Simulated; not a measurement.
# LiC (doublet): one geometry, many settings, part 2 of 2

Gaussian basis; the settings change from run to run.

**10. CCSDT on UHF/STO-3G**

Input file in.yaml:

```yaml
crystal:
  periodic: [false, false, false]
  atoms:
    - {symbol: C, position_ang: [0.000000, 0.000000, 0.000000]}
    - {symbol: Li, position_ang: [0.000000, 0.000000, 2.280000]}
basis:
  gaussian: {orbitals: STO-3G}
magnetization: {spin_polarized: true, initial_magnetization: 1}
hamiltonian: {pseudopotentials: {relativity: scalar}}
correlation: {method: ccsdt, electrons: outside_noble_gas}
accuracy: high
scf: {lower_state_search: off}
output: {forces: true}
```

On the command line:

```sh
dft run in.yaml --threads 1 --pin off --events-out ev --progress --plain --max-ram 2393MiB
```

Log:

```text
Functional definition: HF
  name "HF"
  cite "Fock, Z. Phys. 61, 126 (1930) doi:10.1007/BF01340294"
  parent pbe
  exchange = exact_x
  correlation = 0
these checks for a lower state are left out or cut short: starts, cluster_reference, orbital_swaps, neighbouring_geometries, increment
149 factors; integrals over basis functions are off by at most 1.1e-7 eV
mean field evaluation 1: about -1208.2029 eV, gradient 1.2e1 eV
mean field evaluation 2: about -1208.2384 eV, gradient 1.2e1 eV
mean field evaluation 4: about -1211.3147 eV, gradient 2.3e0 eV
mean field evaluation 8: about -1212.1361 eV, gradient 7.9e-1 eV
mean field evaluation 16: about -1212.1493 eV, gradient 2.3e-8 eV
mean field -1212.14926605 eV, -44.5456639030 hartree, gradient 4.3e-8 eV, S^2 1.666668; 0 other end points of the search recorded, 0 dependent functions left out
2 core orbitals not correlated: weight in the atoms' cores, before any rotation towards them, 1.000 or more for the frozen orbitals, at most 0.000 for the correlated occupied ones
reference -1212.14926605 eV, -44.5456639030 hartree; 3, 2 occupied and 5, 6 virtual orbitals, 149 factors
second order -0.37550786 eV of doubles, -0.00000000 eV of singles
cycle   1  -0.54729767 eV  change   -1.7e-1 eV  update   4.9e-2
cycle   2  -0.71903959 eV  change   -1.7e-1 eV  update   3.1e-2
cycle   3  -0.75030823 eV  change   -3.1e-2 eV  update   2.1e-2
cycle   4  -0.78914708 eV  change   -3.9e-2 eV  update   1.6e-2
cycle   5  -0.82550486 eV  change   -3.6e-2 eV  update   1.2e-2
cycle   6  -0.83317467 eV  change   -7.7e-3 eV  update   8.5e-3
cycle   7  -0.84145649 eV  change   -8.3e-3 eV  update   7.5e-3
cycle   8  -0.85603901 eV  change   -1.5e-2 eV  update   6.9e-3
cycle   9  -0.86391405 eV  change   -7.9e-3 eV  update   6.4e-3
cycle  10  -0.88254172 eV  change   -1.9e-2 eV  update   5.9e-3
cycle  11  -0.88318842 eV  change   -6.5e-4 eV  update   5.3e-3
cycle  12  -0.89585435 eV  change   -1.3e-2 eV  update   5.1e-3
cycle  13  -0.92242289 eV  change   -2.7e-2 eV  update   4.2e-3
cycle  14  -0.91942812 eV  change    3.0e-3 eV  update   2.7e-3
cycle  15  -0.93096676 eV  change   -1.2e-2 eV  update   2.2e-3
cycle  16  -0.93646796 eV  change   -5.5e-3 eV  update   1.2e-3
cycle  17  -0.93616869 eV  change    3.0e-4 eV  update   7.2e-4
cycle  18  -0.93522401 eV  change    9.4e-4 eV  update   4.4e-4
cycle  19  -0.93597277 eV  change   -7.5e-4 eV  update   2.7e-4
cycle  20  -0.93574650 eV  change    2.3e-4 eV  update   1.5e-4
cycle  21  -0.93588750 eV  change   -1.4e-4 eV  update   9.6e-5
cycle  22  -0.93589789 eV  change   -1.0e-5 eV  update   6.3e-5
cycle  23  -0.93587332 eV  change    2.5e-5 eV  update   4.8e-5
cycle  24  -0.93589222 eV  change   -1.9e-5 eV  update   3.0e-5
cycle  25  -0.93590007 eV  change   -7.8e-6 eV  update   2.1e-5
cycle  26  -0.93590499 eV  change   -4.9e-6 eV  update   1.2e-5
cycle  27  -0.93589605 eV  change    8.9e-6 eV  update   8.3e-6
cycle  28  -0.93588915 eV  change    6.9e-6 eV  update   5.0e-6
cycle  29  -0.93588377 eV  change    5.4e-6 eV  update   3.6e-6
cycle  30  -0.93588218 eV  change    1.6e-6 eV  update   2.6e-6
cycle  31  -0.93588137 eV  change    8.1e-7 eV  update   1.7e-6
cycle  32  -0.93588032 eV  change    1.0e-6 eV  update   1.1e-6
cycle  33  -0.93587976 eV  change    5.7e-7 eV  update   5.5e-7
cycle  34  -0.93587981 eV  change   -5.6e-8 eV  update   3.3e-7
cycle  35  -0.93588002 eV  change   -2.0e-7 eV  update   2.4e-7
cycle  36  -0.93588023 eV  change   -2.2e-7 eV  update   1.9e-7
cycle  37  -0.93588032 eV  change   -9.0e-8 eV  update   1.5e-7
cycle  38  -0.93588041 eV  change   -9.2e-8 eV  update   1.2e-7
cycle  39  -0.93588046 eV  change   -5.0e-8 eV  update   8.8e-8
cycle  40  -0.93588057 eV  change   -1.1e-7 eV  update   7.1e-8
cycle  41  -0.93588070 eV  change   -1.2e-7 eV  update   5.8e-8
cycle  42  -0.93588083 eV  change   -1.4e-7 eV  update   4.7e-8
cycle  43  -0.93588094 eV  change   -1.1e-7 eV  update   4.1e-8
cycle  44  -0.93588106 eV  change   -1.2e-7 eV  update   3.6e-8
cycle  45  -0.93588111 eV  change   -5.4e-8 eV  update   2.7e-8
cycle  46  -0.93588113 eV  change   -1.4e-8 eV  update   1.9e-8
cycle  47  -0.93588113 eV  change   -1.5e-9 eV  update   1.5e-8
cycle  48  -0.93588113 eV  change   1.8e-12 eV  update   1.2e-8
cycle  49  -0.93588113 eV  change   -2.4e-9 eV  update   7.7e-9
cycle  50  -0.93588113 eV  change   -3.5e-9 eV  update   5.0e-9
cycle  51  -0.93588114 eV  change   -1.0e-9 eV  update   3.6e-9
cycle  52  -0.93588114 eV  change   -1.4e-9 eV  update   2.1e-9
cycle  53  -0.93588114 eV  change   -1.6e-9 eV  update   1.4e-9
cycle  54  -0.93588114 eV  change   -1.4e-9 eV  update   1.0e-9
cycle  55  -0.93588114 eV  change  -4.5e-10 eV  update  8.8e-10
cycle  56  -0.93588114 eV  change   3.8e-11 eV  update  8.0e-10
cycle  57  -0.93588114 eV  change   6.2e-11 eV  update  7.7e-10
cycle  58  -0.93588114 eV  change  -1.1e-10 eV  update  7.6e-10
cycle  59  -0.93588114 eV  change   6.1e-12 eV  update  7.6e-10
cycle  60  -0.93588114 eV  change  -1.9e-10 eV  update  7.3e-10
cycle  61  -0.93588114 eV  change  -2.6e-10 eV  update  7.1e-10
cycle  62  -0.93588114 eV  change  -2.0e-10 eV  update  6.9e-10
cycle  63  -0.93588114 eV  change  -3.8e-11 eV  update  6.9e-10
cycle  64  -0.93588114 eV  change   2.3e-10 eV  update  6.9e-10
cycle  65  -0.93588114 eV  change   1.8e-10 eV  update  6.8e-10
cycle  66  -0.93588114 eV  change   1.8e-10 eV  update  6.8e-10
cycle  67  -0.93588114 eV  change  -3.8e-11 eV  update  6.7e-10
cycle  68  -0.93588114 eV  change  -6.7e-11 eV  update  6.6e-10
cycle  69  -0.93588114 eV  change   2.1e-10 eV  update  6.1e-10
cycle  70  -0.93588114 eV  change   6.1e-10 eV  update  5.3e-10
cycle  71  -0.93588114 eV  change   3.6e-10 eV  update  4.5e-10
the calculation of the forces begins
Total energy: -1213.08514719 eV, -44.5800569005 hartree
Relativity: scalar
Atom 0 at     0.000000     0.000000     0.000000 Å, force    -0.000000    -0.000000     0.128082 eV/Å
Atom 1 at     0.000000     0.000000     2.280000 Å, force     0.000000     0.000000    -0.128082 eV/Å
Dipole moment:    -0.000000    -0.000000    -0.287863 e Å
Checks for a lower state left out: starts, cluster_reference, orbital_swaps, neighbouring_geometries, increment
```

Run time: 0.69 s. Hardware: 1 thread of Arm Neoverse V1, shared host.

From the report: ⟨S²⟩ of the determinant 1.667 (pure doublet: 0.75); correlation -0.9359 eV; T1 0.122; largest double amplitude 0.37. The determinant of CCSDT (⟨S²⟩ 1.67) is far from a pure spin state, so its energy mixes those of several spin states; high orders of coupled cluster remove much of that, low ones don't.

**11. All runs side by side**

 † marks a result that the program doubts.

| level | correlated | functions | energy (eV) | time |
| --- | --- | --- | --- | --- |
| HF (UHF)/aug-cc-pVDZ (beside a point charge) |  | 46 | -1228.2323 | 0.72 s |
| NEVPT2(3,8)/def2-mTZVP (lowest root of an average, relativity set) † | outside noble gas | 27 | -1230.6662 | 5 s |
| NEVPT4(SD)(3,4)/6-31G* | valence | 30 | -1230.2167 | 0.81 s |
| CCSD on ROHF/aug-cc-pVDZ | outside noble gas | 46 | -1230.6962 | 4.7 s |
| CASCI(3,2)/STO-3G |  | 10 | -1210.5125 | 0.24 s |
| CISDT/def2-SVPD (relativity set) | outside noble gas | 32 | -1229.7691 | 2 s |
| NEVPT4(SD)(1,2)/def2-SVPD † | valence | 32 | -1229.3721 | 0.87 s |
| HF (ROHF)/aug-cc-pVDZ |  | 46 | -1227.4271 | 0.27 s |
| CCSDT on UHF/STO-3G (relativity set) | outside noble gas | 10 | -1213.0851 | 0.69 s |

**12. Results**

The summary covers parts 1 to 2.

```
quantity                                                                      value
    runs                                                                          9
quickest                                                  CASCI(3,2)/STO-3G, 0.24 s
 slowest  NEVPT2(3,8)/def2-mTZVP (lowest root of an average, relativity set) †, 5 s
```

What this shows: Total energies in different bases, with other cores or another treatment of relativity can't be set against each other. NEVPT2(3,8)/def2-mTZVP (lowest root of an average, relativity set) † took 21 times as long as CASCI(3,2)/STO-3G; the jobs differ in more than the method.
